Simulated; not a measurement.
Lattice thermal conductivity (direction average) of AlSb in the zinc blende structure from the phonon Boltzmann equation with three-phonon and isotope scattering, DFT at the LDA level; third-order constants from a 54-atom supercell out to 5.6 Å, harmonic mesh 6×6×6, k mesh 6×6×6, scattering mesh 15×15×15. Dynamical quadrupoles are not included, which affects long acoustic waves in this non-centrosymmetric crystal. Spin-orbit coupling is not included.

| T (K) | κ (W/m/K) |
|---|---|
| 200 | 121 |
| 250 | 105 |
| 300 | 93.8 |
| 400 | 77.5 |
| 500 | 66.4 |
| 600 | 58.2 |
| 800 | ? |

Q: Fit a power law y = A x^b to κ (y) against T (x) over the rows shown, predict the withheld row, and say how far to trust it.

A: With u = ln x and v = ln y, the means are 5.854 and 4.433, Σ(u−ū)(v−v̄) = -0.5887 and Σ(u−ū)² = 0.8856, so the slope is -0.665 and the intercept 8.325. The largest residual of the fit is 0.89. At x = 800 it predicts 48.5; the computed value is 46.9, so the extrapolation misses by +1.6 (+3.4 %). The form of the fit is imposed, not derived, and one withheld row is a single test of it.

Computed at 300 K against measurement: lattice thermal conductivity 94 computed, 56 measured W/(m K) (+67 %; Cormac Toher, Corey Oses, Jose J. Plata et al., Physical Review Materials (2017), arXiv:1611.05714).  

The result is for a perfect infinite crystal and omits four-phonon processes.

No phase change or melting is allowed for: the numbers belong to this structure as given.
